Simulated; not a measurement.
Problem. BN (wurtzite, P6_3mc) is relaxed with the unnamed program at the PBEsol level (PAW). What lattice parameters of the conventional cell result?

Solution. a = 2.541 Å, c = 4.203 Å.

Problem. Is it a metal or does it have a gap at this level?

Solution. A gap of 4.96 eV, indirect.

Measured, for comparison: a (Å) 2.550 [temperature not stated; as given in K. Doll, J. C. Schön, M. Jansen, Physical Review B (2008), arXiv:0810.5476] against 2.541; c (Å) 4.200 [temperature not stated; as given in K. Doll, J. C. Schön, M. Jansen, Physical Review B (2008), arXiv:0810.5476] against 4.203. The calculation is for a static lattice.

The cell was relaxed with PBEsol under the symmetry of its start.

Potentials: the earlier of the program's two PAW sets. The files were generated under PBE; for other functionals the program regenerates the frozen cores, and for LDA and PBEsol the local potential too.
